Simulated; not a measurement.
# AlBH4S: single points with varied inputs, part 2 of 2

Gaussian basis; the settings change from run to run. Earlier steps stand in the parts before.

### 7 r2SCANh/def2-mTZVP

Options: unrestricted orbitals, D4 dispersion.

The input, in.yaml:

```yaml
crystal:
  periodic: [false, false, false]
  atoms:
    - {symbol: B, position_ang: [-1.424116, 0.265100, -0.512658]}
    - {symbol: S, position_ang: [-0.039856, 1.333734, -0.145957]}
    - {symbol: Al, position_ang: [1.430555, -0.182695, 0.486692]}
    - {symbol: H, position_ang: [-1.350297, -0.919122, -0.379970]}
    - {symbol: H, position_ang: [-2.427033, 0.785191, -0.896431]}
    - {symbol: H, position_ang: [1.018320, -1.705542, 0.487813]}
    - {symbol: H, position_ang: [2.853627, 0.355333, 0.915012]}
basis:
  gaussian: {orbitals: def2-mTZVP}
magnetization: {spin_polarized: true, initial_magnetization: 0}
hamiltonian: {xc: {name: r2SCANh}, dispersion: d4}
output: {forces: true}
```

On the command line:

```sh
$ dft run in.yaml --threads 2 --pin off --events-out ev --progress --plain --max-ram 4352MiB
```

Standard output:

```text
Functional definition: r2SCANh
  name "r2SCANh"
  cite "Bursch, Neugebauer, Ehlert & Grimme, J. Chem. Phys. 156, 134105 (2022) doi:10.1063/5.0086040"
  cite "Furness, Kaplan, Ning, Perdew & Sun, J. Phys. Chem. Lett. 11, 8208 (2020) doi:10.1021/acs.jpclett.0c02405"
  cite "Furness, Kaplan, Ning, Perdew & Sun, J. Phys. Chem. Lett. 11, 9248 (2020) doi:10.1021/acs.jpclett.0c03077"
  parent r2scan
  parameter a = 0.1
  parameter k0 = 0.174
  parameter k1 = 0.065
  parameter a1 = 4.9479
  exchange = (1 - a)*r2scan_x(k0 = k0, k1 = k1, a1 = a1) + a*exact_x
  correlation = r2scan_c
706 factors; integrals over basis functions are off by at most 1.1e-3 eV
mean field evaluation 1: about -18170.7743 eV, gradient 1.7e1 eV
mean field evaluation 2: about -18170.6281 eV, gradient 1.7e1 eV
mean field evaluation 4: about -18172.6728 eV, gradient 7.2e-1 eV
mean field evaluation 8: about -18172.7240 eV, gradient 2.3e-2 eV
mean field -18172.72398561 eV, -667.8352885564 hartree, gradient 7.7e-5 eV, S^2 0.000000; 0 other end points of the search recorded, 0 dependent functions left out
the calculation of the forces begins
reference -18172.72400094 eV, -667.8352891199 hartree; 19, 19 occupied and 56, 56 virtual orbitals, 706 factors
Total energy: -18172.75605904 eV, -667.8364672331 hartree
Atom 0 at    -1.424116     0.265100    -0.512658 Å, force    -0.225234    -0.114773    -0.065417 eV/Å
Atom 1 at    -0.039856     1.333734    -0.145957 Å, force     0.099447     0.072989     0.027077 eV/Å
Atom 2 at     1.430555    -0.182695     0.486692 Å, force     0.100722    -0.011106     0.034199 eV/Å
Atom 3 at    -1.350297    -0.919122    -0.379970 Å, force    -0.042353     0.100699    -0.023052 eV/Å
Atom 4 at    -2.427033     0.785191    -0.896431 Å, force     0.081664    -0.056802     0.032471 eV/Å
Atom 5 at     1.018320    -1.705542     0.487813 Å, force     0.001944     0.012911    -0.000398 eV/Å
Atom 6 at     2.853627     0.355333     0.915012 Å, force    -0.016189    -0.003918    -0.004880 eV/Å
Dipole moment:     0.145480    -0.194603     0.066734 e Å
```

Wall time 3.5 s (2 threads of Arm Neoverse V1, shared host).

Largest force 0.261 eV/Å, dipole 1.21 D, ⟨S²⟩ 0.000.

### 8 wB97X-V/def2-mTZVP

Set apart from the defaults: unrestricted orbitals, coordinates scaled by 0.92, density fitting with def2-universal-jkfit, relativity set to scalar.

The input, in.yaml:

```yaml
crystal:
  periodic: [false, false, false]
  atoms:
    - {symbol: B, position_ang: [-1.310187, 0.243892, -0.471646]}
    - {symbol: S, position_ang: [-0.036668, 1.227036, -0.134281]}
    - {symbol: Al, position_ang: [1.316111, -0.168079, 0.447756]}
    - {symbol: H, position_ang: [-1.242273, -0.845592, -0.349573]}
    - {symbol: H, position_ang: [-2.232871, 0.722376, -0.824717]}
    - {symbol: H, position_ang: [0.936855, -1.569099, 0.448788]}
    - {symbol: H, position_ang: [2.625337, 0.326906, 0.841811]}
basis:
  gaussian: {orbitals: def2-mTZVP, fitting: {mean_field: def2-universal-jkfit}}
magnetization: {spin_polarized: true, initial_magnetization: 0}
hamiltonian: {xc: {name: wB97X-V}, pseudopotentials: {relativity: scalar}}
output: {forces: true}
```

Same command.

Standard output:

```text
Functional definition: wB97X-V
  name "wB97X-V"
  cite "Mardirossian & Head-Gordon, Phys. Chem. Chem. Phys. 16, 9904 (2014) doi:10.1039/C3CP54374A"
  cite "Becke, J. Chem. Phys. 107, 8554 (1997) doi:10.1063/1.475007"
  cite "Vydrov & Van Voorhis, J. Chem. Phys. 133, 244103 (2010) doi:10.1063/1.3521275"
  parameter omega = 0.3/bohr
  parameter cx = 0.167
  parameter cx1 = 0.603
  parameter cx2 = 1.194
  parameter css0 = 0.556
  parameter css1 = -0.257
  parameter cos0 = 1.219
  parameter cos1 = -1.850
  parameter b = 6.0
  parameter c = 0.01
  exchange = spin_sum(e_x_unif_sr(omega)*poly(b97_u_x, 1 - cx, cx1, cx2)) + cx*exact_x_sr(omega) + exact_x_lr(omega)
  correlation = spin_sum(e_c_pw_same_spin*poly(b97_u_same, css0, css1))
      + integral(e_c_pw_opposite_spin*poly(b97_u_opposite, cos0, cos1)) + vv10(b, c)
403 factors; integrals over basis functions are off by at most 5.7e-1 eV
403 factors; integrals over basis functions are off by at most 1.3e-6 eV
mean field evaluation 1: about -18207.1472 eV, gradient 1.2e1 eV
mean field evaluation 2: about -18207.8442 eV, gradient 5.6e0 eV
mean field evaluation 4: about -18208.0145 eV, gradient 2.4e-1 eV
mean field evaluation 8: about -18208.0196 eV, gradient 4.4e-3 eV
mean field -18208.01960825 eV, -669.1323787643 hartree, gradient 8.0e-5 eV, S^2 0.000000; 0 other end points of the search recorded, 0 dependent functions left out
the calculation of the forces begins
reference -18208.01960610 eV, -669.1323786854 hartree; 19, 19 occupied and 56, 56 virtual orbitals, 403 factors
Total energy: -18208.01960610 eV, -669.1323786854 hartree
Relativity: scalar
Atom 0 at    -1.310187     0.243892    -0.471646 Å, force    -1.574548    -1.090272    -0.428767 eV/Å
Atom 1 at    -0.036668     1.227036    -0.134281 Å, force     1.558634     5.224673     0.044585 eV/Å
Atom 2 at     1.316111    -0.168079     0.447756 Å, force     1.016075    -0.839623     0.417604 eV/Å
Atom 3 at    -1.242273    -0.845592    -0.349573 Å, force    -0.007902    -2.903728     0.262379 eV/Å
Atom 4 at    -2.232871     0.722376    -0.824717 Å, force    -2.569712     1.122739    -0.964268 eV/Å
Atom 5 at     0.936855    -1.569099     0.448788 Å, force    -0.561668    -2.268759     0.019444 eV/Å
Atom 6 at     2.625337     0.326906     0.841811 Å, force     2.139121     0.754969     0.649022 eV/Å
Dipole moment:     0.124822    -0.147605     0.055480 e Å
```

Wall time 5.5 s (2 threads of Arm Neoverse V1, shared host).

Largest force 5.452 eV/Å, dipole 0.97 D, ⟨S²⟩ 0.000.

### 9 RPBE/aug-cc-pVDZ

Options: a point charge of 2.00 e beside it, D3(BJ) with three-body dispersion.

The input, in.yaml:

```yaml
crystal:
  periodic: [false, false, false]
  atoms:
    - {symbol: B, position_ang: [-1.424116, 0.265100, -0.512658]}
    - {symbol: S, position_ang: [-0.039856, 1.333734, -0.145957]}
    - {symbol: Al, position_ang: [1.430555, -0.182695, 0.486692]}
    - {symbol: H, position_ang: [-1.350297, -0.919122, -0.379970]}
    - {symbol: H, position_ang: [-2.427033, 0.785191, -0.896431]}
    - {symbol: H, position_ang: [1.018320, -1.705542, 0.487813]}
    - {symbol: H, position_ang: [2.853627, 0.355333, 0.915012]}
basis:
  gaussian: {orbitals: aug-cc-pVDZ, point_charges: [{charge: 2.00, position_ang: [6.953, -0.196, 0.775]}]}
hamiltonian: {xc: {name: RPBE}, dispersion: d3bjatm}
```

The command is unchanged.

Standard output:

```text
Functional definition: RPBE
  name "RPBE"
  cite "Hammer, Hansen & Nørskov, Phys. Rev. B 59, 7413 (1999) doi:10.1103/PhysRevB.59.7413"
  cite "Perdew, Burke & Ernzerhof, Phys. Rev. Lett. 77, 3865 (1996) doi:10.1103/PhysRevLett.77.3865"
  parameter kappa = 0.804
  parameter beta = 0.06672455060314922
  exchange = rpbe_x(kappa = kappa, mu = beta*pi^2/3)
  correlation = pbe_c(beta = beta)
1119 factors; their error is unknown
mean field evaluation 1: about -18170.0424 eV, gradient 3.0e1 eV
mean field evaluation 2: about -18140.2076 eV, gradient 6.3e1 eV
mean field evaluation 4: about -18173.4483 eV, gradient 4.5e0 eV
mean field evaluation 8: about -18173.5698 eV, gradient 6.2e-2 eV
mean field evaluation 16: about -18173.5349 eV, gradient 2.9e-5 eV
mean field -18173.53493275 eV, -667.8650903143 hartree, gradient 2.9e-5 eV, S^2 0.000000; 0 other end points of the search recorded, 0 dependent functions left out
reference -18173.53501928 eV, -667.8650934941 hartree; 19, 19 occupied and 94, 94 virtual orbitals, 1119 factors
Total energy: -18174.49938914 eV, -667.9005334328 hartree
```

Wall time 1.6 s (2 threads of Arm Neoverse V1, shared host).

### 10 CAM-B3LYP/6-31G

This run has atoms shaken by 0.03 Å, finite nuclei, the search for lower states set to full.

The input, in.yaml:

```yaml
crystal:
  periodic: [false, false, false]
  atoms:
    - {symbol: B, position_ang: [-1.393546, 0.302249, -0.518474]}
    - {symbol: S, position_ang: [-0.016309, 1.325116, -0.099973]}
    - {symbol: Al, position_ang: [1.415575, -0.190959, 0.394241]}
    - {symbol: H, position_ang: [-1.333405, -0.908365, -0.335942]}
    - {symbol: H, position_ang: [-2.366499, 0.784611, -0.921832]}
    - {symbol: H, position_ang: [1.003872, -1.686156, 0.532919]}
    - {symbol: H, position_ang: [2.895307, 0.387474, 0.911042]}
basis:
  gaussian: {orbitals: 6-31G, nuclear_model: gaussian}
hamiltonian: {xc: {name: CAM-B3LYP}}
scf: {lower_state_search: full}
output: {forces: true}
```

Same command.

Standard output:

```text
Functional definition: CAM-B3LYP
  name "CAM-B3LYP"
  cite "Yanai, Tew & Handy, Chem. Phys. Lett. 393, 51 (2004) doi:10.1016/j.cplett.2004.06.011"
  cite "Iikura, Tsuneda, Yanai & Hirao, J. Chem. Phys. 115, 3540 (2001) doi:10.1063/1.1383587"
  cite "Becke, Phys. Rev. A 38, 3098 (1988) doi:10.1103/PhysRevA.38.3098"
  cite "Lee, Yang & Parr, Phys. Rev. B 37, 785 (1988) doi:10.1103/PhysRevB.37.785"
  cite "Vosko, Wilk & Nusair, Can. J. Phys. 58, 1200 (1980) doi:10.1139/p80-159"
  parameter alpha = 0.19
  parameter beta = 0.46
  parameter omega = 0.33/bohr
  parameter ac = 0.81
  # Exact exchange under (alpha + beta erf(omega r))/r, Becke's under what is left of 1/r.
  exchange = (1 - alpha - beta)*b88_x + beta*b88_x_sr(omega) + alpha*exact_x + beta*exact_x_lr(omega)
  correlation = (1 - ac)*vwn5_c + ac*lyp_c
532 factors; integrals over basis functions are off by at most 2.5e-4 eV
242 factors; integrals over basis functions are off by at most 8.4e-6 eV
mean field evaluation 1: about -18170.8301 eV, gradient 1.3e1 eV
mean field evaluation 2: about -18170.9004 eV, gradient 1.3e1 eV
mean field evaluation 4: about -18171.5834 eV, gradient 1.5e0 eV
mean field evaluation 8: about -18171.5929 eV, gradient 1.1e-2 eV
mean field -18171.59292106 eV, -667.7937227009 hartree, gradient 1.2e-5 eV, S^2 0.000000; 0 other end points of the search recorded, 0 dependent functions left out
the calculation of the forces begins
reference -18171.59304408 eV, -667.7937272217 hartree; 19, 19 occupied and 24, 24 virtual orbitals, 532 factors
Total energy: -18171.59304408 eV, -667.7937272217 hartree
Atom 0 at    -1.393546     0.302249    -0.518474 Å, force    -0.712834    -1.800861     0.134711 eV/Å
Atom 1 at    -0.016309     1.325116    -0.099973 Å, force    -0.117945     1.799449    -0.289801 eV/Å
Atom 2 at     1.415575    -0.190959     0.394241 Å, force     2.395039    -0.361302     1.240297 eV/Å
Atom 3 at    -1.333405    -0.908365    -0.335942 Å, force    -0.065766     0.765650    -0.233070 eV/Å
Atom 4 at    -2.366499     0.784611    -0.921832 Å, force    -0.597392     0.354243    -0.273396 eV/Å
Atom 5 at     1.003872    -1.686156     0.532919 Å, force    -0.155506    -0.432450    -0.148765 eV/Å
Atom 6 at     2.895307     0.387474     0.911042 Å, force    -0.745596    -0.324731    -0.429976 eV/Å
Dipole moment:     0.086914    -0.306951    -0.047104 e Å
```

It took 1.1 s on 2 threads of Arm Neoverse V1, shared host.

Largest force 2.721 eV/Å, dipole 1.55 D.

### 11 The runs in one table

```
             level  charge  multiplicity               geometry  functions  energy (eV)   time
 B3LYP5/def2-TZVPP       0             1   shaken, point charge        171   -18171.285  2.2 s
revPBE/aug-pcseg-2       0             1                 shaken        238   -18172.060  4.1 s
      B97/def2-SVP       0             1                 scaled         70   -18165.754  4.7 s
  RPBE/aug-cc-pVTZ       0             1                relaxed        238   -18175.053  3.5 s
      wPBEh/STO-3G       1             2                relaxed         27   -17952.290  3.4 s
r2SCANh/def2-mTZVP       0             1                relaxed         75   -18172.756  3.5 s
wB97X-V/def2-mTZVP       0             1                 scaled         75   -18208.020  5.5 s
  RPBE/aug-cc-pVDZ       0             1  relaxed, point charge        113   -18174.499  1.6 s
   CAM-B3LYP/6-31G       0             1                 shaken         43   -18171.593  1.1 s
```

### 12 Summary of results

The summary covers parts 1 to 2.

| quantity | value |
| --- | --- |
| runs | 9 |
| quickest | CAM-B3LYP/6-31G, 1.1 s |
| slowest | wB97X-V/def2-mTZVP, 5.5 s |
| spread of total energies, same state and geometry | 2.3 eV |

What this shows: wB97X-V/def2-mTZVP took 5 times as long as CAM-B3LYP/6-31G. The jobs differ in tasks and options as well as level. The totals spread over 2 eV; they can't be compared across methods or bases. At the PBE0-D4/def2-TZVP geometry and in the same state, runs without warnings or point charges leave forces up to 0.26 eV/Å (r2SCANh/def2-mTZVP), against 5.5 eV/Å where the atoms were moved.
